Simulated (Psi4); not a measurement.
# C4H5N ((Z)-2-Butenenitrile) at B3LYP/6-31G(d) (spherical functions), part 2 of 2

Psi4 1.11. Earlier steps stand in the parts before.

### 3 The distorted shape: the energy at B3LYP/6-31G(d) (spherical functions)

Input file c4h5n.xyz:

```xyz
10
C4H5N
C     -0.497134    -1.296251     0.786307
C      0.876756    -0.763621     0.947637
C      1.377556     0.310349     0.332987
C      0.245920     1.488860    -1.037750
N     -0.355550     2.133460    -1.780250
H     -1.087684    -0.702631     0.088087
H     -0.463814    -2.329981     0.428597
H     -1.011494    -1.318261     1.752027
H      1.535566    -1.296221     1.628127
H      2.397616     0.631549     0.509567
```

Input file job.py:

```python
import psi4

psi4.set_memory(2200000000)
psi4.set_num_threads(1)
psi4.core.set_output_file('run.log', False)

with open('c4h5n.xyz') as f:
    atoms = ''.join(f.readlines()[2:])
mol = psi4.geometry('0 1\n' + atoms + 'symmetry c1\nno_reorient\nno_com')

psi4.set_options({
    'basis': '6-31G*',
    'puream': True,
    'e_convergence': 1e-09,
    'd_convergence': 1e-08,
    'scf_type': 'pk',
    'dft_radial_points': 99,
    'dft_spherical_points': 590,
})

result, w = psi4.energy("b3lyp", molecule=mol, return_wfn=True)
print('E =', round(result, 9))
for k, v in sorted(psi4.core.scalar_variables().items()):
    print(f'{k:45s} {v:18.10f}')
```

The run is started by

```console
$ python job.py
```

run.log:

```text
=> Loading Basis Set <=

    Name: 6-31G*
    Role: ORBITAL
    Keyword: BASIS

         ---------------------------------------------------------
                                   SCF
                              RKS Reference
                        1 Threads,   2098 MiB Core
         ---------------------------------------------------------

  ==> Geometry <==

    Molecular point group: c1
    Full point group: C1

    Geometry (in Angstrom), charge = 0, multiplicity = 1:

       Center              X                  Y                   Z               Mass
    ------------   -----------------  -----------------  -----------------  -----------------
         C           -0.497134000000    -1.296251000000     0.786307000000    12.000000000000
         C            0.876756000000    -0.763621000000     0.947637000000    12.000000000000
         C            1.377556000000     0.310349000000     0.332987000000    12.000000000000
         C            0.245920000000     1.488860000000    -1.037750000000    12.000000000000
         N           -0.355550000000     2.133460000000    -1.780250000000    14.003074004430
         H           -1.087684000000    -0.702631000000     0.088087000000     1.007825032230
         H           -0.463814000000    -2.329981000000     0.428597000000     1.007825032230
         H           -1.011494000000    -1.318261000000     1.752027000000     1.007825032230
         H            1.535566000000    -1.296221000000     1.628127000000     1.007825032230
         H            2.397616000000     0.631549000000     0.509567000000     1.007825032230

  Running in c1 symmetry.

  Rotational constants: A =      0.31266  B =      0.08135  C =      0.06533 [cm^-1]
  Rotational constants: A =   9373.33278  B =   2438.85993  C =   1958.55257 [MHz]
  Nuclear repulsion =  130.496292167782286

  Charge       = 0
  Multiplicity = 1
  Electrons    = 36
  Nalpha       = 18
  Nbeta        = 18

  ==> Algorithm <==

  SCF Algorithm Type is PK.
  DIIS enabled.
  MOM disabled.
  Fractional occupation disabled.
  Guess Type is SAD.
  Energy threshold   = 1.00e-09
  Density threshold  = 1.00e-08
  Integral threshold = 1.00e-12

  ==> Primary Basis <==

  Basis Set: 6-31G*
    Blend: 6-31G*
    Number of shells: 40
    Number of basis functions: 80
    Number of Cartesian functions: 85
    Spherical Harmonics?: true
    Max angular momentum: 2

  ==> DFT Potential <==

   => LibXC <=

    Version 7.1.2

   => Composite Functional: B3LYP <=

    B3LYP Hyb-GGA Exchange-Correlation Functional

    Deriv               =              1
    GGA                 =           TRUE
    Meta                =          FALSE

    Exchange Hybrid     =           TRUE
    MP2 Hybrid          =          FALSE

   => Exchange Functionals <=

    0.0800   Slater exchange
    0.7200         Becke 88

   => Exact (HF) Exchange <=

    0.2000               HF

   => Correlation Functionals <=

    0.1900   Vosko, Wilk & Nusair (VWN5_RPA)
    0.8100   Lee, Yang & Parr

   => LibXC Density Thresholds  <==

    XC_HYB_GGA_XC_B3LYP:  1.00E-15

   => Molecular Quadrature <=

    Radial Scheme          =       TREUTLER
    Pruning Scheme         =           NONE
    Nuclear Scheme         =       TREUTLER

    Blocking Scheme        =         OCTREE
    BS radius alpha        =              1
    Pruning alpha          =              1
    Radial Points          =             99
    Spherical Points       =            590
    Total Points           =         547179
    Total Blocks           =           3901
    Max Points             =            256
    Max Functions          =             79
    Weights Tolerance      =       1.00E-15

  ==> Integral Setup <==

  Using in-core PK algorithm.
   Calculation information:
      Number of atoms:                  10
      Number of AO shells:              40
      Number of primitives:             95
      Number of atomic orbitals:        85
      Number of basis functions:        80

      Integral cutoff                 1.00e-12
      Number of threads:                 1

  Performing in-core PK
  Using 10500840 doubles for integral storage.
  We computed 296588 shell quartets total.
  Whereas there are 336610 unique shell quartets.

  ==> DiskJK: Disk-Based J/K Matrices <==

    J tasked:                  Yes
    K tasked:                  Yes
    wK tasked:                  No
    Memory [MiB]:              574
    Schwarz Cutoff:          1E-12

  Cached 100.0% of DFT collocation blocks in 0.976 [GiB].

  Minimum eigenvalue in the overlap matrix is 3.3203713667E-03.
  Reciprocal condition number of the overlap matrix is 6.8557981995E-04.
    Using symmetric orthogonalization.

  ==> Pre-Iterations <==

  SCF Guess: Superposition of Atomic Densities via on-the-fly atomic UHF (no occupation information).

   -------------------------
    Irrep   Nso     Nmo
   -------------------------
     A         80      80
   -------------------------
    Total      80      80
   -------------------------

  ==> Iterations <==

                        Total Energy        Delta E     RMS |[F,P]|

   @RKS iter SAD:  -208.92984521974645   -2.08930e+02   0.00000e+00
   @RKS iter   1:  -209.69317439270520   -7.63329e-01   1.03051e-02 ADIIS/DIIS
   @RKS iter   2:  -208.81600994217581    8.77164e-01   1.92155e-02 ADIIS/DIIS
   @RKS iter   3:  -209.93920176456470   -1.12319e+00   5.36452e-03 ADIIS/DIIS
   @RKS iter   4:  -210.03453227856099   -9.53305e-02   1.23243e-03 ADIIS/DIIS
   @RKS iter   5:  -210.03798463111647   -3.45235e-03   5.26987e-04 ADIIS/DIIS
   @RKS iter   6:  -210.03883054536234   -8.45914e-04   2.14573e-04 ADIIS/DIIS
   @RKS iter   7:  -210.03896075410546   -1.30209e-04   6.13950e-05 DIIS
   @RKS iter   8:  -210.03897534792912   -1.45938e-05   1.99220e-05 DIIS
   @RKS iter   9:  -210.03897670186447   -1.35394e-06   4.30214e-06 DIIS
   @RKS iter  10:  -210.03897676018639   -5.83219e-08   9.02452e-07 DIIS
   @RKS iter  11:  -210.03897676286380   -2.67741e-09   9.63881e-08 DIIS
   @RKS iter  12:  -210.03897676290075   -3.69482e-11   1.86204e-08 DIIS
   @RKS iter  13:  -210.03897676290197   -1.22213e-12   4.27166e-09 DIIS
  Energy and wave function converged.

  ==> Post-Iterations <==

   Electrons on quadrature grid:
      Ntotal   =   36.0000001900 ; deviation = 1.900e-07

    Orbital Energies [Eh]
    ---------------------

    Doubly Occupied:

       1A    -14.322504     2A    -10.279746     3A    -10.236975
       4A    -10.226425     5A    -10.200251     6A     -0.888039
       7A     -0.828634     8A     -0.719346     9A     -0.578860
      10A     -0.512822    11A     -0.445157    12A     -0.441470
      13A     -0.406898    14A     -0.402559    15A     -0.333065
      16A     -0.329632    17A     -0.325525    18A     -0.297533

    Virtual:

      19A     -0.084604    20A     -0.025249    21A      0.049029
      22A      0.076112    23A      0.089459    24A      0.119130
      25A      0.152377    26A      0.153281    27A      0.165698
      28A      0.253050    29A      0.347763    30A      0.403067
      31A      0.456203    32A      0.482533    33A      0.509057
      34A      0.569222    35A      0.579142    36A      0.599589
      37A      0.628132    38A      0.651693    39A      0.681335
      40A      0.688406    41A      0.718026    42A      0.750452
      43A      0.829019    44A      0.830867    45A      0.850325
      46A      0.856299    47A      0.868341    48A      0.882087
      49A      0.906623    50A      0.922446    51A      0.967587
      52A      1.084065    53A      1.240700    54A      1.352127
      55A      1.365352    56A      1.473992    57A      1.538791
      58A      1.541056    59A      1.560353    60A      1.582951
      61A      1.635464    62A      1.708108    63A      1.735510
      64A      1.808112    65A      1.935273    66A      1.987429
      67A      1.991179    68A      2.007822    69A      2.026829
      70A      2.066577    71A      2.281683    72A      2.291892
      73A      2.397409    74A      2.453208    75A      2.520763
      76A      2.613276    77A      2.622193    78A      2.720526
      79A      2.809104    80A      2.978989

    Final Occupation by Irrep:
              A
    DOCC [    18 ]
    NA   [    18 ]
    NB   [    18 ]

  @RKS Final Energy:  -210.03897676290197

   => Energetics <=

    Nuclear Repulsion Energy =            130.4962921677822862
    One-Electron Energy =                -539.9081437379044246
    Two-Electron Energy =                 223.8473905100529748
    DFT Exchange-Correlation Energy =     -24.4745157028327789
    Empirical Dispersion Energy =           0.0000000000000000
    VV10 Nonlocal Energy =                  0.0000000000000000
    Total Energy =                       -210.0389767629019673

Computation Completed

Properties will be evaluated at   0.000000,   0.000000,   0.000000 [a0]

Properties computed using the SCF density matrix

 Multipole Moments:

 ------------------------------------------------------------------------------------
     Multipole            Electronic (a.u.)      Nuclear  (a.u.)        Total (a.u.)
 ------------------------------------------------------------------------------------

 L = 1.  Multiply by 2.5417464519 to convert [e a0] to [Debye]
 Dipole X            :        -19.8288436           20.5978787            0.7690351
 Dipole Y            :        -17.2352786           15.7880892           -1.4471894
 Dipole Z            :          4.9793283           -3.5531746            1.4261538
 Magnitude           :                                                    2.1724840

 ------------------------------------------------------------------------------------

	total time  =         11 seconds =       0.18 minutes
```

The script printed:

```text
E = -210.038976763
CURRENT ENERGY                                   -210.0389767629
CURRENT REFERENCE ENERGY                         -210.0389767629
DD SOLVATION ENERGY                                 0.0000000000
DFT FUNCTIONAL TOTAL ENERGY                      -210.0389767629
DFT TOTAL ENERGY                                 -210.0389767629
DFT VV10 ENERGY                                     0.0000000000
DFT XC ENERGY                                     -24.4745157028
GRID ELECTRONS ALPHA                               18.0000000950
GRID ELECTRONS BETA                                18.0000000950
GRID ELECTRONS TOTAL                               36.0000001900
NUCLEAR REPULSION ENERGY                          130.4962921678
ONE-ELECTRON ENERGY                              -539.9081437379
PCM POLARIZATION ENERGY                             0.0000000000
PE ENERGY                                           0.0000000000
SCF ITERATION ENERGY                             -210.0389767629
SCF ITERATIONS                                     13.0000000000
SCF TOTAL ENERGY                                 -210.0389767629
TWO-ELECTRON ENERGY                               223.8473905101
XC GRID RADIAL POINTS                              99.0000000000
XC GRID SPHERICAL POINTS                          590.0000000000
XC GRID TOTAL POINTS                           547179.0000000000
```

It took 11 s on 1 thread of AMD EPYC 9R45 (Zen 5), shared host; peak memory 1.3 GiB.

### 4 Summary of results

What follows sums up all 2 parts.

Level: B3LYP/6-31G* (spherical functions).

| quantity | value |
| --- | --- |
| first shape: total energy | -210.14830 Eh |
| first shape: dipole moment | 4.13 D |
| first shape: HOMO energy | -7.44 eV |
| first shape: LUMO energy | -1.14 eV |
| first shape: HOMO–LUMO gap | 6.29 eV |
| first shape: largest force on an atom | 1.446 eV/Å |
| distorted shape: total energy | -210.03898 Eh |
| distorted shape: dipole moment | 5.52 D |
| distorted shape: HOMO energy | -8.10 eV |
| distorted shape: LUMO energy | -2.30 eV |
| distorted shape: HOMO–LUMO gap | 5.79 eV |
| energy change with the C3–C4 bond stretched from 1.422 to 2.133 Å | 2.975 eV |

What this shows: With the C3–C4 bond stretched from 1.422 to 2.133 Å the energy rises by 2.97 eV (287 kJ/mol). The first shape isn't relaxed at this level, so the change isn't measured from a minimum. The largest force (first shape) is 1.45 eV/Å: the shape isn't a stationary point for this species at this level. Mulliken charges (first shape) run from -0.50 on C1 to +0.19 on H6; they depend strongly on the basis. Experiment gives 4.08 D for the dipole moment (NIST CCCBDB), so the computed value is 0.05 D (1.1 %) too high.
